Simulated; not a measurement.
# BHCl₂ (singlet): one geometry, many settings at a displaced geometry (v2), part 2 of 2

Gaussian basis; the settings change from run to run. Earlier steps stand in the parts before.

## Step 7: CISD/6-31G

The input, in.yaml:

```yaml
crystal:
  periodic: [false, false, false]
  atoms:
    - {symbol: B, position_ang: [0.108544, -0.712665, -0.006695]}
    - {symbol: Cl, position_ang: [-0.056330, 0.152999, -1.502542]}
    - {symbol: Cl, position_ang: [0.020291, 0.120576, 1.504159]}
    - {symbol: H, position_ang: [0.103399, -1.978709, 0.014932]}
basis:
  gaussian: {orbitals: 6-31G}
hamiltonian: {pseudopotentials: {relativity: scalar}}
correlation: {active_space: {ras: {orbitals: [9, 0, 17], electrons: 18, max_holes: 2, max_particles: 2}, fixed_orbitals: true}}
```

The run is started by

```bash
dft run in.yaml --threads 1 --pin off --events-out ev --progress --plain --max-ram 2393MiB
```

The program printed:

```text
Functional definition: HF
  name "HF"
  cite "Fock, Z. Phys. 61, 126 (1930) doi:10.1007/BF01340294"
  parent pbe
  exchange = exact_x
  correlation = 0
438 factors; integrals over basis functions are off by at most 2.9e-4 eV
mean field evaluation 1: about -25760.9370 eV, gradient 1.7e1 eV
mean field evaluation 2: about -25760.9390 eV, gradient 1.7e1 eV
mean field evaluation 4: about -25762.1207 eV, gradient 1.3e0 eV
mean field evaluation 8: about -25762.1313 eV, gradient 1.6e-2 eV
mean field -25762.13125425 eV, -946.7408613939 hartree, gradient 2.6e-6 eV, S^2 0.000000; 0 other end points of the search recorded, 0 dependent functions left out
reference -25762.13125425 eV, -946.7408613939 hartree; 20, 20 occupied and 17, 17 virtual orbitals, 438 factors
state -25766.15141187 eV, -946.8885994615 hartree
Total energy: -25766.15141187 eV, -946.8885994615 hartree
Relativity: scalar
```

It took 0.9 s on 1 thread of Arm Neoverse V1, shared host.

From the report: 33,508 determinants.

## Step 8: CISDT/STO-3G

The input, in.yaml:

```yaml
crystal:
  periodic: [false, false, false]
  atoms:
    - {symbol: B, position_ang: [0.108544, -0.712665, -0.006695]}
    - {symbol: Cl, position_ang: [-0.056330, 0.152999, -1.502542]}
    - {symbol: Cl, position_ang: [0.020291, 0.120576, 1.504159]}
    - {symbol: H, position_ang: [0.103399, -1.978709, 0.014932]}
basis:
  gaussian: {orbitals: STO-3G}
correlation: {active_space: {ras: {orbitals: [20, 0, 4], electrons: 40, max_holes: 3, max_particles: 3}, fixed_orbitals: true}}
scf: {lower_state_search: off}
```

The command is unchanged.

The program printed:

```text
Functional definition: HF
  name "HF"
  cite "Fock, Z. Phys. 61, 126 (1930) doi:10.1007/BF01340294"
  parent pbe
  exchange = exact_x
  correlation = 0
these checks for a lower state are left out or cut short: stability, starts, cluster_reference, orbital_swaps, neighbouring_geometries, increment
273 factors; integrals over basis functions are off by at most 2.8e-5 eV
mean field evaluation 1: about -25417.7657 eV, gradient 2.3e1 eV
mean field evaluation 2: about -25417.7963 eV, gradient 2.3e1 eV
mean field evaluation 4: about -25420.1831 eV, gradient 1.2e0 eV
mean field evaluation 8: about -25420.1897 eV, gradient 1.6e-5 eV
mean field -25420.18968739 eV, -934.1747405880 hartree, gradient 2.7e-6 eV, S^2 0.000000; 0 other end points of the search recorded, 0 dependent functions left out
reference -25420.18968739 eV, -934.1747405880 hartree; 20, 20 occupied and 4, 4 virtual orbitals, 273 factors
state -25422.10932072 eV, -934.2452858118 hartree
Total energy: -25422.10932072 eV, -934.2452858118 hartree
Checks for a lower state left out: stability, starts, cluster_reference, orbital_swaps, neighbouring_geometries, increment
```

Wall time 0.81 s (1 thread of Arm Neoverse V1, shared host).

From the report: 200,361 determinants.

## Step 9: BCCD on RHF/6-31G*

in.yaml: that of step 8 with these lines changed.

```diff
@@ -8,4 +8,6 @@
 basis:
-  gaussian: {orbitals: STO-3G}
-correlation: {active_space: {ras: {orbitals: [20, 0, 4], electrons: 40, max_holes: 3, max_particles: 3}, fixed_orbitals: true}}
-scf: {lower_state_search: off}
+  gaussian: {orbitals: "6-31G*"}
+magnetization: {spin_polarized: false}
+correlation: {method: bccd, electrons: outside_noble_gas}
+accuracy: high
+output: {forces: true}
```

Launched as before.

The program printed:

```text
Functional definition: HF
  name "HF"
  cite "Fock, Z. Phys. 61, 126 (1930) doi:10.1007/BF01340294"
  parent pbe
  exchange = exact_x
  correlation = 0
1087 factors; integrals over basis functions are off by at most 3.8e-9 eV
mean field evaluation 1: about -25694.6046 eV, gradient 1.8e1 eV
mean field evaluation 2: about -25694.6411 eV, gradient 1.8e1 eV
mean field evaluation 4: about -25695.7410 eV, gradient 1.8e0 eV
mean field evaluation 8: about -25695.7598 eV, gradient 3.6e-4 eV
mean field evaluation 16: about -25695.6900 eV, gradient 1.7e0 eV
mean field -25695.75980023 eV, -944.3017554468 hartree, gradient 6.2e-8 eV, S^2 0.000000; 0 other end points of the search recorded, 0 dependent functions left out
11 core orbitals not correlated: weight in the atoms' cores, before any rotation towards them, 1.000 or more for the frozen orbitals, at most 0.000 for the correlated occupied ones
reference -25695.75980023 eV, -944.3017554468 hartree; 9, 9 occupied and 35, 35 virtual orbitals, 1087 factors
second order -9.18062207 eV of doubles, -0.00000000 eV of singles
cycle   1  -9.77712617 eV  change   -6.0e-1 eV  update   7.2e-2
cycle   2  -9.97848658 eV  change   -2.0e-1 eV  update   2.1e-2
cycle   3  -10.02692964 eV  change   -4.8e-2 eV  update   1.3e-2
cycle   4  -10.02103896 eV  change    5.9e-3 eV  update   3.8e-3
cycle   5  -10.01805682 eV  change    3.0e-3 eV  update   1.2e-3
cycle   6  -10.01770654 eV  change    3.5e-4 eV  update   2.9e-4
cycle   7  -10.01770521 eV  change    1.3e-6 eV  update   6.2e-5
cycle   8  -10.01771599 eV  change   -1.1e-5 eV  update   2.4e-5
cycle   9  -10.01771474 eV  change    1.3e-6 eV  update   1.2e-5
cycle  10  -10.01771538 eV  change   -6.4e-7 eV  update   4.2e-6
cycle  11  -10.01771626 eV  change   -8.8e-7 eV  update   1.1e-6
cycle  12  -10.01771609 eV  change    1.7e-7 eV  update   3.8e-7
cycle  13  -10.01771604 eV  change    4.9e-8 eV  update   1.2e-7
cycle  14  -10.01771592 eV  change    1.2e-7 eV  update   4.7e-8
cycle  15  -10.01771590 eV  change    2.3e-8 eV  update   2.4e-8
cycle  16  -10.01771544 eV  change    4.6e-7 eV  update   1.1e-7
cycle  17  -10.01771543 eV  change    1.1e-8 eV  update   2.7e-8
cycle  18  -10.01771541 eV  change    1.4e-8 eV  update   7.1e-9
cycle  19  -10.01771541 eV  change  -4.7e-10 eV  update   2.4e-9
cycle  20  -10.01771541 eV  change  -1.2e-10 eV  update  7.3e-10
the calculation of the forces begins
Total energy: -25705.77751564 eV, -944.6698996979 hartree
Atom 0 at     0.108544    -0.712665    -0.006695 Å, force    -0.657648    -1.727733    -0.020757 eV/Å
Atom 1 at    -0.056330     0.152999    -1.502542 Å, force     0.200527    -0.074238    -0.086695 eV/Å
Atom 2 at     0.020291     0.120576     1.504159 Å, force     0.188452     0.150428     0.278727 eV/Å
Atom 3 at     0.103399    -1.978709     0.014932 Å, force     0.268670     1.651544    -0.171276 eV/Å
Dipole moment:     0.033790    -0.112940     0.001266 e Å
```

Wall time 7.5 s (1 thread of Arm Neoverse V1, shared host).

From the report: correlation -10.0177 eV; largest double amplitude 0.04.

## Step 10: CCSDT(Q)/B on RHF/STO-3G

in.yaml: that of step 9 with these lines changed.

```diff
@@ -8,6 +8,6 @@
 basis:
-  gaussian: {orbitals: "6-31G*"}
+  gaussian: {orbitals: STO-3G}
 magnetization: {spin_polarized: false}
-correlation: {method: bccd, electrons: outside_noble_gas}
-accuracy: high
+correlation: {method: ccsdt_q_b, electrons: outside_noble_gas, diis_vectors: 1}
+scf: {omitted_lower_state_checks: [cluster_reference]}
 output: {forces: true}
```

The command is unchanged.

The program printed:

```text
Functional definition: HF
  name "HF"
  cite "Fock, Z. Phys. 61, 126 (1930) doi:10.1007/BF01340294"
  parent pbe
  exchange = exact_x
  correlation = 0
these checks for a lower state are left out or cut short: cluster_reference
412 factors; integrals over basis functions are off by at most 5.9e-8 eV
mean field evaluation 1: about -25417.7640 eV, gradient 2.3e1 eV
mean field evaluation 2: about -25417.7960 eV, gradient 2.3e1 eV
mean field evaluation 4: about -25420.1831 eV, gradient 1.2e0 eV
mean field evaluation 8: about -25420.1898 eV, gradient 1.8e-5 eV
mean field -25420.18980155 eV, -934.1747447834 hartree, gradient 5.3e-7 eV, S^2 0.000000; 0 other end points of the search recorded, 0 dependent functions left out
11 core orbitals not correlated: weight in the atoms' cores, before any rotation towards them, 1.000 or more for the frozen orbitals, at most 0.000 for the correlated occupied ones
reference -25420.18980155 eV, -934.1747447834 hartree; 9, 9 occupied and 4, 4 virtual orbitals, 412 factors
second order -1.49592195 eV of doubles, -0.00000000 eV of singles
cycle   1  -1.70905449 eV  change   -2.1e-1 eV  update   7.0e-2
cycle   2  -1.88196089 eV  change   -1.7e-1 eV  update   2.7e-2
cycle   3  -1.90761617 eV  change   -2.6e-2 eV  update   1.5e-2
cycle   4  -1.94522461 eV  change   -3.8e-2 eV  update   7.2e-3
cycle   5  -1.94903946 eV  change   -3.8e-3 eV  update   4.3e-3
cycle   6  -1.95669924 eV  change   -7.7e-3 eV  update   2.1e-3
cycle   7  -1.95690281 eV  change   -2.0e-4 eV  update   1.3e-3
cycle   8  -1.95912273 eV  change   -2.2e-3 eV  update   6.7e-4
cycle   9  -1.95922157 eV  change   -9.9e-5 eV  update   4.2e-4
cycle  10  -1.95982841 eV  change   -6.1e-4 eV  update   2.0e-4
cycle  11  -1.95981100 eV  change    1.7e-5 eV  update   1.3e-4
cycle  12  -1.95998221 eV  change   -1.7e-4 eV  update   6.4e-5
cycle  13  -1.95999223 eV  change   -1.0e-5 eV  update   3.9e-5
cycle  14  -1.96004037 eV  change   -4.8e-5 eV  update   1.9e-5
cycle  15  -1.96003859 eV  change    1.8e-6 eV  update   1.1e-5
cycle  16  -1.96005061 eV  change   -1.2e-5 eV  update   5.5e-6
cycle  17  -1.96005199 eV  change   -1.4e-6 eV  update   3.2e-6
cycle  18  -1.96005476 eV  change   -2.8e-6 eV  update   1.5e-6
cycle  19  -1.96005456 eV  change    2.0e-7 eV  update   7.7e-7
perturbative correction 0.00321909 eV, 0.0001182994 hartree
the calculation of the forces begins
Total energy: -25422.14663702 eV, -934.2466571605 hartree
Atom 0 at     0.108544    -0.712665    -0.006695 Å, force    -0.497509    -3.416243    -0.071907 eV/Å
Atom 1 at    -0.056330     0.152999    -1.502542 Å, force     0.085171     0.549591    -1.309866 eV/Å
Atom 2 at     0.020291     0.120576     1.504159 Å, force     0.131644     0.801231     1.579775 eV/Å
Atom 3 at     0.103399    -1.978709     0.014932 Å, force     0.280694     2.065421    -0.198002 eV/Å
Dipole moment:     0.054170    -0.172849    -0.001439 e Å
Checks for a lower state left out: cluster_reference
```

It took 12 s on 1 thread of Arm Neoverse V1, shared host; peak memory 0.3 GiB.

From the report: correlation -1.9568 eV; T1 0.012; largest double amplitude 0.05.

## Step 11: The runs in one table

Where basis and cores are those of an earlier RCCSDT(Q)/cc-pVDZ run (-25707.8497 eV), and the state is the same kind, the miss against it is given.

```tsv
level	correlated	functions	energy (eV)	from RCCSDT(Q) (meV)	time
CCSD(T) on RHF/STO-3G	valence	24	-25422.1365		0.51 s
HF/cc-pVDZ		55	-25697.0522	10797.5	0.39 s
CISDT/STO-3G	outside noble gas	24	-25422.0903		0.6 s
BCCD on RHF/cc-pVDZ	outside noble gas	55	-25707.5291	320.6	0.93 s
BCCD(T) on RHF/cc-pVDZ	outside noble gas	55	-25707.8121	37.6	3.3 s
CISD/6-31G (relativity set)	outside noble gas	37	-25766.1514		0.9 s
CISDT/STO-3G	all	24	-25422.1093		0.81 s
BCCD on RHF/6-31G*	outside noble gas	55	-25705.7775		7.5 s
CCSDT(Q)/B on RHF/STO-3G	outside noble gas	24	-25422.1466		12 s
```

## Step 12: Summary of results

The summary covers parts 1 to 2.

| quantity | value |
| --- | --- |
| runs | 9 |
| quickest | HF/cc-pVDZ, 0.39 s |
| slowest | CCSDT(Q)/B on RHF/STO-3G, 12 s |

**Reading.** Total energies in different bases, with other cores or another treatment of relativity can't be set against each other. CCSDT(Q)/B on RHF/STO-3G took 31 times as long as HF/cc-pVDZ; the jobs differ in more than the method. Among the correlated runs with a miss given, it spans +38 to +321 meV. Hartree-Fock, CASSCF and CASCI lack dynamic correlation by design.
